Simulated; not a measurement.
# OS: composite energy at a relaxed geometry, by script

The task is a composite energy at a relaxed geometry, for OS. SMILES: [O][S].

Computed with the Python package of the program. The levels of theory stand in the script.

**What is known from experiment.**

Sulphur monoxide is a diatomic radical with a X ³Σ⁻ ground state. The ground-state values below come from millimetre-wave to terahertz rotational spectroscopy of the gas at room temperature, the radical being made in a DC discharge [1]. Their uncertainties are one standard deviation.

The rotational constant B of the ground vibrational level is 21523.55568 ± 0.00026 MHz for ³²S¹⁶O, 21102.73094 ± 0.00043 MHz for ³⁴S¹⁶O, 20677.80826 ± 0.00076 MHz for ³²S¹⁷O and 19929.27860 ± 0.00042 MHz for ³²S¹⁸O [1]. Zero-point vibration places B for the main species roughly 0.4% below the equilibrium constant, a difference far larger than the experimental error.

The electron spin-spin constant λ, equal to half the zero-field splitting parameter D, is 158254.386 ± 0.008 MHz (about 5.3 cm⁻¹) in ³²S¹⁶O and 158236.11 ± 0.04 MHz in ³²S¹⁸O [1]. For ¹⁷O in ³²S¹⁷O, the hyperfine structure gives a Fermi contact constant b_F of −39.784 ± 0.017 MHz, a dipolar constant c of 95.359 ± 0.030 MHz and a quadrupole coupling eQq of −3.737 ± 0.078 MHz [1].

Excited states of ³²S¹⁶O were measured by Fourier-transform ultraviolet absorption in a microwave discharge seeded with SO₂ [2]. The term energies of single vibrational levels, counted from the minimum of the ground-state potential, are 39491.262 ± 0.027 cm⁻¹ for A ³Π (v=2), 44954.26 ± 0.16 cm⁻¹ for B ³Σ⁻ (v=5) and 45420.583 ± 0.079 cm⁻¹ for C ³Π (v=1) [2]. They are therefore neither equilibrium term energies nor transition energies from the lowest level. The rotational constants of the same levels are 0.56824 ± 0.00010, 0.4738 ± 0.0005 and 0.56302 ± 0.00024 cm⁻¹ respectively [2].

The spin-orbit constant is 155.416 ± 0.016 cm⁻¹ in A (v=2) and −181.858 ± 0.092 cm⁻¹ in C (v=1), while λ is 3.051 ± 0.012 cm⁻¹ in B (v=8) [2]. The constants given for the B and C levels are deperturbed: the effect of interactions between levels has been removed through a model [2].

Morse potentials give equilibrium bond lengths of 1.77526 ± 0.00005 Å for the B state, valid up to v=14, and 1.65708 ± 0.00006 Å for the C state, valid up to v=4 [2]. Both lengths depend on the assumed form of the curve.

A further absorption band has been tentatively assigned to a ¹Π upper state. Under that assumption the state has an equilibrium term energy of 55397 ± 5 cm⁻¹, a harmonic wavenumber of 1321 ± 5 cm⁻¹ and an equilibrium rotational constant of 0.766 ± 0.010 cm⁻¹ [2]. These three constants stand or fall with the assignment.

Sources

[1] "Rare isotopic species of sulphur monoxide: the rotational spectrum in the THz region" (2015, arXiv:1509.06566)
[2] "Ultraviolet photoabsorption in the $B\,{}^3{\Sigma}^- - X\,{}^3{\Sigma}^-$ and $C\,{}^3{\Pi} - X\,{}^3{\Sigma}^-$ band systems of SO sulphur isotopologues" (2023, arXiv:2301.05230)

This is context; the session makes no direct comparison.

### 1 Starting point

Bond lengths: O1–S2 1.679 Å.

The script reads os.xyz:

```xyz
2

O     0.83970    0.00000    0.00000
S    -0.83970    0.00000    0.00000
```

### 2 The script

composite.py

```python
"""A composite energy for OS: DFT geometry, MP2 basis limit, coupled-cluster correction."""

import itertools

import dft as az
from ase.data import atomic_numbers, covalent_radii
import numpy as np


def main() -> None:
    geometry = az.Crystal.molecule_from_extxyz("os.xyz")

    job = geometry.calculation()
    job = job.basis(gaussian="def2-SVP").functional("r2scan")
    job = job.spin("collinear", total=2)
    symbols = [site.symbol for site in geometry.cartesian_sites]
    start = np.array([site.position_ang for site in geometry.cartesian_sites], dtype=float)
    r = job.relax(force_tolerance=0.01, max_steps=100).run(threads=1, backend="cpu").report
    end = np.array(r["positions_ang"])
    # pairs closer than 1.2 times the sum of covalent radii, before or after
    radius = [covalent_radii[atomic_numbers[s]] for s in symbols]
    span = lambda where, i, j: np.linalg.norm(where[i] - where[j])
    bonded = [(i, j) for i, j in itertools.combinations(range(len(symbols)), 2) if min(span(start, i, j), span(end, i, j)) < 1.2 * (radius[i] + radius[j])]
    print("pair        before    after (A)")
    for i, j in bonded:
        print(f"{symbols[i]}{i}-{symbols[j]}{j}".ljust(10), f"{span(start, i, j):8.4f} {span(end, i, j):8.4f}")

    minimum = az.Crystal.molecule()
    for symbol, place in zip(symbols, end):
        minimum = minimum.atom(symbol, place.tolist())
    at_minimum = minimum.calculation().spin("collinear", total=2)
    # MP2 extrapolated to the basis limit, plus the small-basis difference CCSD(T) - MP2
    level = lambda method, basis: at_minimum.basis(gaussian=basis).correlation(method).run(threads=1, backend="cpu").report
    small, large, cluster = level("mp2", "cc-pVDZ"), level("mp2", "cc-pVTZ"), level("ccsd_t", "cc-pVDZ")
    corr = lambda each: (each["free_energy_ev"] - each["reference_energy_ev"]) / 27.211386246
    mp2_limit = (27 * corr(large) - 8 * corr(small)) / 19
    pieces = {"HF / cc-pVTZ": large["reference_energy_ev"] / 27.211386246, "MP2 correlation, DZ-TZ limit": mp2_limit, "CCSD(T) - MP2 / cc-pVDZ": corr(cluster) - corr(small)}
    for name, value in pieces.items():
        print(f"{name:32s} {value:14.6f} Ha")
    print(f"{'sum':32s} {sum(pieces.values()):14.6f} Ha")
    print("T1 diagnostic", round(cluster["correlation"]["coupled_cluster"]["t1_diagnostic"], 4))


if __name__ == "__main__":
    main()
```

### 3 What the engine is handed

The package turns the script's settings into the engine's input (first run):

```yaml
crystal:
  periodic: [false, false, false]
  atoms:
    - { symbol: O, position_ang: [0.8397, 0.0, 0.0] }
    - { symbol: S, position_ang: [-0.8397, 0.0, 0.0] }
basis:
  gaussian:
    orbitals: def2-SVP
hamiltonian:
  xc: r2scan
magnetization:
  spin_polarized: true
  initial_magnetization: 2.0
relax:
  f_tol: 0.01
  max_steps: 100
```

### 4 Running it

On the command line:

```console
$ python composite.py
```

Output:

```text
pair        before    after (A)
O0-S1        1.6794   1.5136
HF / cc-pVTZ                        -472.399838 Ha
MP2 correlation, DZ-TZ limit          -0.413312 Ha
CCSD(T) - MP2 / cc-pVDZ               -0.021379 Ha
sum                                 -472.834530 Ha
T1 diagnostic 0.0169
```

Run time: 6.9 s. Hardware: 1 thread of INTEL XEON PLATINUM 8581C at 2.10GHz (Emerald Rapids), shared host; peak memory 0.19 GiB.

### 5 How the relaxation of run 0 went

Step by step:

```csv
step,energy from step 1 (eV),largest force component (eV/Å)
1,0.0000,5.2199
2,-0.3462,3.4214
3,-0.4559,2.5180
4,-0.5085,0.0767
5,-0.5085,0.0383
6,-0.5085,0.0000
```

Step 1 is the start.

Before: Bond lengths: O1–S2 1.679 Å.

After: Bond lengths: O1–S2 1.514 Å.

Run 0 is this relaxation; the runs after it count from 1.

### 6 What each run gave

The 3 runs, in the order started:

```
run    basis  method  energy (eV)  <S²>  iterations in all  CPU time (s)
  1  cc-pVDZ     mp2  -12861.2468  2.04                 49          0.27
  2  cc-pVTZ     mp2  -12864.9509  2.06                 25          0.39
  3  cc-pVDZ  ccsd_t  -12861.8286  2.04                100          0.69
```

### 7 Summary of results

| quantity | value |
| --- | --- |
| T1 diagnostic | 0.0169 |
| composite energy | -472.834530 Ha |
| runs compared | 3 |

**Reading.** All 3 runs converged (25 to 100 cycles). A T1 diagnostic under about 0.02 supports a single-reference treatment, as here. Run 0: After 5 moves the largest shift is 0.083 Å. Caveats:
- The sum leaves out core correlation, relativity, the Hartree-Fock basis error and zero-point energy; a DZ-TZ extrapolation is rough.
- Inner cores stay frozen, so this is valence correlation.
- For Al to Cl the sets with a tight d function, cc-pV(X+d)Z, are usual.
- An extrapolation from small basis sets is rough.
